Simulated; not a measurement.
Question: Pd (fcc (Cu type), Fm-3m) is relaxed with plane-wave PAW PBE+D3(BJ). What lattice parameters of the conventional cell result?

Answer: a = 3.889 Å.

Measured, for comparison: a (Å) 3.876 [static lattice; 0 K; as given in Daniel Mejia-Rodriguez, S. B. Trickey, Physical review. B. (2018), arXiv:1807.09216] against 3.889. The calculation is for a static lattice.

The cell was relaxed with PBE+D3(BJ) under the symmetry of its start. No spin polarisation was allowed. The pairwise dispersion correction was not fitted to metals.

Potentials: the later of the program's two PAW sets.
